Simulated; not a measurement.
**BNH3 (quartet): one geometry, many settings at distance B1–H4 along a hydrogen transfer = 1.239 Å**

What do other methods and options give for BNH3 (quartet) at this geometry, and how long do they take?

Program: an electronic-structure code, Gaussian basis. Level of theory: the settings change from run to run. These are calculated values, not measurements.

15 further runs of the same task are left out: 6 for a known fault of the program, 1 for a mislabelled method, 7 that didn't finish, 1 set aside as unsound or not needed.

### Step 1. What is computed

The geometry derives from fragments relaxed apart (PBE0/def2-TZVP) and kept rigid, so it is no stationary point. A hydrogen atom is moved between rigid fragments.

5 atoms, charge 0, spin multiplicity 4.

Atoms are counted from 1 here; the program's logs count them from 0.

Bond lengths: B1–H2 1.193 Å, B1–H3 1.193 Å, B1–H4 1.239 Å, H4–N5 1.314 Å. Angles: H2–B1–H3 120.0°, H2–B1–H4 120.0°, H3–B1–H4 120.0°, B1–H4–N5 180.0°.

As a file:

```xyz
5

B    -1.28603    0.00000    0.00000
H    -1.88276    1.03357    0.00000
H    -1.88276   -1.03357    0.00000
H    -0.04703    0.00000    0.00000
N     1.26697    0.00000    0.00000
```

### Step 2. NEVPT2(3,8)/cc-pVDZ

The input, in.yaml:

```yaml
crystal:
  periodic: [false, false, false]
  atoms:
    - {symbol: B, position_ang: [-1.286029, 0.000000, 0.000000]}
    - {symbol: H, position_ang: [-1.882762, 1.033571, 0.000000]}
    - {symbol: H, position_ang: [-1.882762, -1.033571, 0.000000]}
    - {symbol: H, position_ang: [-0.047029, 0.000000, 0.000000]}
    - {symbol: N, position_ang: [1.266971, 0.000000, 0.000000]}
basis:
  gaussian: {orbitals: cc-pVDZ}
magnetization: {spin_polarized: false, initial_magnetization: 3}
correlation: {method: sc_nevpt2, electrons: valence, active_space: {window: {electrons: 3, orbitals: 8}}}
```

On the command line:

```console
$ dft run in.yaml --threads 1 --pin off --events-out ev --progress --plain --max-ram 2393MiB
```

Log:

```text
Functional definition: HF
  name "HF"
  cite "Fock, Z. Phys. 61, 126 (1930) doi:10.1007/BF01340294"
  parent pbe
  exchange = exact_x
  correlation = 0
397 factors; integrals over basis functions are off by at most 1.2e-3 eV
mean field evaluation 1: about -2194.5550 eV, gradient 1.2e1 eV
mean field evaluation 2: about -2194.5553 eV, gradient 1.2e1 eV
mean field evaluation 4: about -2196.0509 eV, gradient 2.9e0 eV
mean field evaluation 8: about -2196.1589 eV, gradient 1.4e-1 eV
mean field -2196.15913000 eV, -80.7073594173 hartree, gradient 8.2e-7 eV, S^2 3.750000; 0 other end points of the search recorded, 0 dependent functions left out
reference -2196.15913000 eV, -80.7073594173 hartree; 9, 6 occupied and 34, 37 virtual orbitals, 397 factors
state -2196.54757919 eV, -80.7216346617 hartree
state -2196.54757919 eV, -80.7216346617 hartree; corrected -2201.14146796 eV, -80.8904569604 hartree
Total energy: -2201.14146796 eV, -80.8904569604 hartree
```

Wall time 1.4 s (1 thread of Arm Neoverse V2, shared host).

From the report: 17 determinants; active occupations 1.00, 1.00, 1.00, 0.00, 0.00, 0.00, 0.00, 0.00.

### Step 3. CASSCF(5,4)/cc-pVDZ

Edit in.yaml of step 2 so:

```diff
@@ -11,2 +11,4 @@
 magnetization: {spin_polarized: false, initial_magnetization: 3}
-correlation: {method: sc_nevpt2, electrons: valence, active_space: {window: {electrons: 3, orbitals: 8}}}
+correlation: {active_space: {window: {electrons: 5, orbitals: 4}, states: [{multiplicity: 4, weights: [1, 1, 0.5]}]}}
+scf: {lower_state_search: full}
+output: {forces: true}
```

Launched as before.

Log (excerpt; [...] marks lines left out):

```text
Functional definition: HF
  name "HF"
  cite "Fock, Z. Phys. 61, 126 (1930) doi:10.1007/BF01340294"
  parent pbe
[...]
773 factors; integrals over basis functions are off by at most 2.5e-7 eV
[...]
mean field -2196.15913980 eV, -80.7073597773 hartree, gradient 8.2e-7 eV, S^2 3.750000; 6 other end points of the search recorded, 0 dependent functions left out
reference -2196.15913980 eV, -80.7073597773 hartree; 9, 6 occupied and 34, 37 virtual orbitals, 773 factors
state -2195.52842860 eV, -80.6841815684 hartree
state -2189.71875419 eV, -80.4706799716 hartree
state -2189.55106889 eV, -80.4645176506 hartree
[...]
Total energy: -2192.00908689 eV, -80.5548481461 hartree
Atom 0 at    -1.286029     0.000000     0.000000 Å, force    -4.284381     0.000000    -0.000000 eV/Å
Atom 1 at    -1.882762     1.033571     0.000000 Å, force     0.430060     0.241820     0.000000 eV/Å
Atom 2 at    -1.882762    -1.033571     0.000000 Å, force     0.430060    -0.241820     0.000000 eV/Å
Atom 3 at    -0.047029     0.000000     0.000000 Å, force     3.333552    -0.000000    -0.000000 eV/Å
Atom 4 at     1.266971     0.000000     0.000000 Å, force     0.090708    -0.000000     0.000000 eV/Å
Dipole moment:    -0.643546    -0.000000     0.000000 e Å
```

Wall time 0.84 s (1 thread of Arm Neoverse V2, shared host).

From the report: 4 determinants; active occupations (of the averaged states) 1.40, 1.40, 1.20, 1.00.

### Step 4. CCSD(T) on ROHF/cc-pVDZ

Edit in.yaml of step 3 so:

```diff
@@ -9,6 +9,6 @@
 basis:
-  gaussian: {orbitals: cc-pVDZ}
+  gaussian: {orbitals: cc-pVDZ, fitting: {mean_field: def2-universal-jkfit}}
 magnetization: {spin_polarized: false, initial_magnetization: 3}
-correlation: {active_space: {window: {electrons: 5, orbitals: 4}, states: [{multiplicity: 4, weights: [1, 1, 0.5]}]}}
-scf: {lower_state_search: full}
+correlation: {method: ccsd_t, electrons: outside_noble_gas}
+accuracy: high
 output: {forces: true}
```

Same command.

Log (excerpt; [...] marks lines left out):

```text
Functional definition: HF
  name "HF"
  cite "Fock, Z. Phys. 61, 126 (1930) doi:10.1007/BF01340294"
  parent pbe
[...]
206 factors; integrals over basis functions are off by at most 2.6e-1 eV
[...]
mean field -2196.15892335 eV, -80.7073518231 hartree, gradient 2.4e-8 eV, S^2 3.750000; 1 other end points of the search recorded, 0 dependent functions left out
determinant -2196.15892335 eV, -80.7073518231 hartree, with singles and doubles -2202.29545315 eV, -80.9328651338 hartree
determinant -2192.79910212 eV, -80.5838806702 hartree, with singles and doubles -2199.76152919 eV, -80.8397451458 hartree
2 core orbitals not correlated: weight in the atoms' cores, before any rotation towards them, 1.000 or more for the frozen orbitals, at most 0.000 for the correlated occupied ones
reference -2196.15892335 eV, -80.7073518231 hartree; 7, 4 occupied and 34, 37 virtual orbitals, 206 factors
second order -4.89383357 eV of doubles, -0.11759096 eV of singles
cycle   1  -6.13650327 eV  change    2.7e-5 eV  update   5.4e-4
[...]
cycle  17  -6.13675767 eV  change   1.0e-10 eV  update  8.2e-10
perturbative correction -0.10069378 eV, -0.0037004280 hartree
[...]
Total energy: -2202.39637480 eV, -80.9365739359 hartree
Atom 0 at    -1.286029     0.000000     0.000000 Å, force    -1.207624     0.000000    -0.000000 eV/Å
Atom 1 at    -1.882762     1.033571     0.000000 Å, force    -0.199298     0.376570     0.000000 eV/Å
Atom 2 at    -1.882762    -1.033571     0.000000 Å, force    -0.199298    -0.376570     0.000000 eV/Å
Atom 3 at    -0.047029     0.000000     0.000000 Å, force    -1.738363     0.000000    -0.000000 eV/Å
Atom 4 at     1.266971     0.000000     0.000000 Å, force     3.344583    -0.000000    -0.000000 eV/Å
Dipole moment:    -0.088873     0.000000    -0.000000 e Å
```

Run time: 3.2 s. Hardware: 1 thread of Arm Neoverse V2, shared host.

From the report: correlation -6.2375 eV; T1 0.023; largest double amplitude 0.04.

### Step 5. BCCD/cc-pVDZ

Edit in.yaml of step 4 so:

```diff
@@ -9,6 +9,7 @@
 basis:
-  gaussian: {orbitals: cc-pVDZ, fitting: {mean_field: def2-universal-jkfit}}
+  gaussian: {orbitals: cc-pVDZ}
 magnetization: {spin_polarized: false, initial_magnetization: 3}
-correlation: {method: ccsd_t, electrons: outside_noble_gas}
-accuracy: high
+hamiltonian: {xc: {name: PBE}}
+correlation: {method: bccd, electrons: outside_noble_gas}
+scf: {lower_state_search: full}
 output: {forces: true}
```

The command is unchanged.

Log (excerpt; [...] marks lines left out):

```text
Functional definition: PBE
  name "PBE"
  cite "Perdew, Burke & Ernzerhof, Phys. Rev. Lett. 77, 3865 (1996) doi:10.1103/PhysRevLett.77.3865"
  parent pbe
[...]
397 factors; integrals over basis functions are off by at most 1.2e-3 eV
[...]
mean field -2204.95836198 eV, -81.0307252283 hartree, gradient 1.7e-6 eV, S^2 3.750000; 9 other end points of the search recorded, 0 dependent functions left out
2 core orbitals not correlated: weight in the atoms' cores, before any rotation towards them, 1.000 or more for the frozen orbitals, at most 0.000 for the correlated occupied ones
reference -2195.65892816 eV, -80.6889773387 hartree; 7, 4 occupied and 34, 37 virtual orbitals, 397 factors
second order -5.22678209 eV of doubles, -0.40656640 eV of singles
cycle   1  -6.36401971 eV  change   -7.2e-1 eV  update   5.4e-2
[...]
cycle  13  -6.59202240 eV  change    2.7e-7 eV  update   5.9e-7
[...]
Total energy: -2202.25095056 eV, -80.9312296938 hartree
Atom 0 at    -1.286029     0.000000     0.000000 Å, force    -1.187016     0.000000    -0.000000 eV/Å
Atom 1 at    -1.882762     1.033571     0.000000 Å, force    -0.188434     0.353787    -0.000000 eV/Å
Atom 2 at    -1.882762    -1.033571     0.000000 Å, force    -0.188434    -0.353787    -0.000000 eV/Å
Atom 3 at    -0.047029     0.000000     0.000000 Å, force    -1.860172     0.000000    -0.000000 eV/Å
Atom 4 at     1.266971     0.000000     0.000000 Å, force     3.424056    -0.000000     0.000000 eV/Å
Dipole moment:    -0.089434    -0.000000    -0.000000 e Å
```

Run time: 6.5 s. Hardware: 1 thread of Arm Neoverse V2, shared host.

From the report: correlation -6.5920 eV; largest double amplitude 0.03.

### Step 6. All runs side by side

Where basis and cores are those of an earlier UCCSDT(Q)/cc-pVDZ run (-2202.4247 eV), and the state is the same kind, the miss against it is given.

```
                                       level         correlated  functions  energy (eV)  from UCCSDT(Q) (meV)    time
                         NEVPT2(3,8)/cc-pVDZ            valence         43   -2201.1415                         1.4 s
CASSCF(5,4)/cc-pVDZ (mean of several states)                            43   -2192.0091                        0.84 s
                     CCSD(T) on ROHF/cc-pVDZ  outside noble gas         43   -2202.3964                  28.3   3.2 s
              BCCD/cc-pVDZ (on PBE orbitals)  outside noble gas         43   -2202.2510                 173.8   6.5 s
```

### Step 7. Summary of results

```
quantity                                                 value
    runs                                                     4
quickest  CASSCF(5,4)/cc-pVDZ (mean of several states), 0.84 s
 slowest                 BCCD/cc-pVDZ (on PBE orbitals), 6.5 s
```

What this shows: Total energies in different bases, with other cores or another treatment of relativity can't be set against each other. BCCD/cc-pVDZ (on PBE orbitals) took 8 times as long as CASSCF(5,4)/cc-pVDZ (mean of several states); the jobs differ in more than the method. Among the correlated runs with a miss given, it spans +28 to +174 meV. Cores frozen from Kohn-Sham orbitals shift the total energy.
